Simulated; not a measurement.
TaC (rock salt, space group No. 225), DFT-PBEsol with PAW potentials, all energies at zero smearing, with the estimated change up to a 700 eV cutoff added, with one set of potentials and settings (totals compare only within such a set). Cell of 2 atoms (1 C, 1 Ta): -10054.552 eV.

| element | reference phase | E (eV/atom) |
|---|---|---|
| C | P6_3/mmc, 4 atoms in the cell | -246.6950 |
| Ta | Im-3m, 1 atoms in the cell | -9806.5011 |

Formation energy per atom, worked out: (-10054.552 − 1×(-246.6950) − 1×(-9806.5011))/2 = -0.678 eV/atom (-65 kJ per mol of atoms), at 0 K, without zero-point energy or fitted corrections.

Measured, for comparison: ΔH_f (eV/atom) -0.75 [room temperature; 298 K; as given in Amanda Wang, Ryan Kingsbury, Matthew McDermott et al., Scientific Reports (2021), doi:10.1038/s41598-021-94550-5] against -0.68. The calculation is for a static lattice.

Space group Fm-3m (rock salt). Symmetry was held in the PBEsol relaxation. No spin polarisation was allowed. The references are the lowest solids computed at this level, not always the standard phases. Spin–orbit coupling is left out wherever it is not named.

Potentials: the later of the program's two PAW sets.
